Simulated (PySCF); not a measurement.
Zinc-blende BP: PBE at its full settings (GTH pseudopotentials; a composite of a triple-zeta Gaussian basis on a 3×3×3 k mesh, a quadruple-zeta basis correction on 2×2×2 and a double-zeta mesh correction to 4×4×4) and at cheaper ones, in a cell of 2 atoms.

```csv
level and setting,lattice constant a (Å),bulk modulus B0 (GPa)
PBE (PySCF),4.548,160
PBE/6-31G* (2×2×2 k mesh) (PySCF),4.726,135
PBE/GTH-DZVP (2×2×2 k mesh) (PySCF),4.727,131
```

Largest shifts from the full settings: lattice constant a +3.94 % (PBE/GTH-DZVP (2×2×2 k mesh)), against a difference of +0.51 % of the full result from the reference 4.525 Å (measured, static lattice: zero-point anharmonic expansion removed; as tabulated in Mejia-Rodriguez and Trickey (2018), arXiv:1807.09216); bulk modulus -18.1 % (PBE/GTH-DZVP (2×2×2 k mesh)), against a difference of -9.1 % of the full result from the reference 176 GPa (measured, 0 K, zero-point effect removed, sources range from 168 to 176; as tabulated in Goldzak et al. (2022), arXiv:2208.04865).

Run with cheap settings on purpose, which may leave them unconverged: PBE/6-31G* (2×2×2 k mesh), PBE/GTH-DZVP (2×2×2 k mesh).
